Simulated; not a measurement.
Species: CH₃O, charge 0, doublet. CH3O (SMILES C[O], doublet).
B3LYP-D3(BJ)/def2-TZVP minimum from the program:
```xyz
5

C      0.0422    -0.5697     0.0421
O     -0.0449     0.7878    -0.0350
H      1.0743    -0.9437    -0.0130
H     -0.4948    -0.9923     0.9030
H     -0.4741    -0.9483    -0.8625
```
Charge 0, spin multiplicity 2.

Property: enthalpy of formation at 298 K (by atomisation, with harmonic B3LYP-D3(BJ) thermal terms and the atoms' measured values of the G2/97 table; no spin-orbit terms), in kcal/mol. UHF or UKS for unpaired electrons; spin-orbit terms are left out. CBS(X,Y): correlation extrapolated as X^-3, Hartree-Fock from the larger set. A bracket is a step between two methods taken in the basis named. Functionals run without relativity, which enters their misses. 'core' is core correlation in cc-pwCVTZ, 'X2C' scalar relativity in cc-pVTZ-DK, both at CCSD(T). Where a partner has so few electrons that a lower coupled-cluster level is exact, that level stands in.

Measured: 4.1 kcal/mol, 17.2 kJ/mol (G2/97 table in ASE (Curtiss et al.)); atomic spin-orbit terms, which the calculations lack, would raise the computed values.

Task: How far off this value is PBE/def2-TZVPD, in which direction, and which of these levels come nearer: wB97M-V/def2-TZVPD, CCSD(T)/CBS(cc-pVTZ,cc-pVQZ) + core + X2C?

Result: PBE gives -7.9 kcal/mol, 12.0 kcal/mol below it. Errors of the others: wB97M-V/def2-TZVPD -1.5; CCSD(T)/CBS(cc-pVTZ,cc-pVQZ) + core + X2C 0.3; CCSD(T)/CBS(aug-cc-pVTZ,aug-cc-pVQZ) + [CCSDT(Q) - CCSD(T)]/aug-cc-pVDZ + core + X2C -0.2 kcal/mol. Nearer than PBE: wB97M-V/def2-TZVPD, CCSD(T)/CBS(cc-pVTZ,cc-pVQZ) + core + X2C, CCSD(T)/CBS(aug-cc-pVTZ,aug-cc-pVQZ) + [CCSDT(Q) - CCSD(T)]/aug-cc-pVDZ + core + X2C.
